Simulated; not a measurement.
With the unnamed program at the PBE level (PAW), La2O3 in the La2O3 or Ni2Al3 type structure (P-3m1) relaxes to a = 3.941 Å, c = 6.188 Å. O on 2d has 4 nearest neighbours from 2.37 Å (tetrahedral); O on 1a has 6 nearest neighbours from 2.74 Å (octahedral). Its formation energy from the elements is -3.38 eV/atom, with no fitted shifts.

The Kohn–Sham gap is 3.83 eV (indirect). The valence maximum lies on the H–A line, 26 % of the way from H and the conduction minimum at M (3 equivalent valleys).

Measured, for comparison: gap (eV) 5.50 [optical gap; temperature not stated; phase assumed; as given in arXiv:1208.0503] against 3.83 (no spin–orbit coupling); a (Å) 3.934 [room temperature; 300 K; as given in Juan A. Santana, Jaron T. Krogel, Paul R. C. Kent et al., The Journal of Chemical Physics (2016), arXiv:1608.06321] against 3.941; c (Å) 6.130 [temperature not stated; as given in arXiv:1107.4261] against 6.188. The calculation is for a static lattice.

Symmetry was held in the PBE relaxation. The references are the lowest solids computed at this level, not always the standard phases (solids in place of the gases). Scalar-relativistic: spin–orbit coupling is off unless named, which matters more the heavier the elements.

Potentials: the earlier of the program's two PAW sets.
